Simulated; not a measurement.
## Rb, first-principles data

Rb:
Space group Im-3m (No. 229); a = b = c = 5.5726 Å, α = β = γ = 90.00°

```json
[
 {"atom": "Rb", "site": "2a", "symmetry": "m-3m", "x": "0.0000", "y": "0.0000", "z": "0.0000"}
]
```
(The calculation used a cell of 1 atom; values per cell refer to that cell.)

Space group Im-3m (No. 229), bcc (W type); conventional cell a = b = c = 5.573 Å, α = β = γ = 90.00°.

Method: DFT-PBEsol with PAW potentials. Geometry: relaxed at this level of theory. Other levels are named where they apply.

### Cell and energy

```
Item                 Result
---------------  ----------
Volume per atom    86.53 Å³
Density          1.64 g/cm³
```

### Electronic structure

```
Quantity                                                                     Value
------------------------------------  --------------------------------------------
Electronic character                                             metallic (no gap)
Density of states at the Fermi level  0.90 states/eV per atom (mean over ±0.08 eV)
```

### Mechanics

```
Quantity                                                                       Value
--------------------------------------------  --------------------------------------
Bulk modulus (Birch–Murnaghan fit)                                           29 kbar
Pressure derivative B′                                                           3.7
Elastic constants (relaxed ions, GPa)                C11 = 3.2, C12 = 2.7, C44 = 2.1
Mechanical stability                          stable (all eigenvalues of C positive)
Hill bulk and shear moduli                                           2.9 and 0.9 GPa
Young's modulus                                                              2.5 GPa
Poisson's ratio                                                                 0.35
Debye temperature from the elastic constants                                  57.2 K
```

Measured values beside these (the calculation is for a static lattice, so differences also hold thermal and zero-point effects unless the basis says static lattice):

| quantity | measured | PBEsol | basis and source |
|---|---|---|---|
| a (Å) | 5.576 | 5.573 | static lattice; 0 K; as given in Gábor I. Csonka, John P. Perdew, Adrienn Ruzsinszky et al., Physical Review B (2009), arXiv:0903.4037 |
| B₀ (GPa) | 2.9 | 2.9 | static lattice; 0 K; corrected for temperature and zero-point phonon effects; sources disagree; as given in H. Levämäki, M. P. J. Punkkinen, K. Kokko et al., Physical Review B (2014), arXiv:1402.3671 |
| C11 (GPa) | 3.4 | 3.2 | temperature not stated; as given in arXiv:1601.06701 |
| C12 (GPa) | 2.9 | 2.7 | temperature not stated; as given in arXiv:1601.06701 |
| C44 (GPa) | 2.2 | 2.1 | temperature not stated; as given in arXiv:1601.06701 |

The PBEsol relaxation kept the symmetry of its start. As this level gives no gap, shear constants depend on the k-mesh and smearing (Fermi–Dirac, 0.1 eV here). Scalar-relativistic: spin–orbit coupling is off unless named, which matters more the heavier the elements.

Potentials: the earlier of the program's two PAW sets. The files were generated under PBE; for other functionals the program regenerates the frozen cores, and for LDA and PBEsol the local potential too.
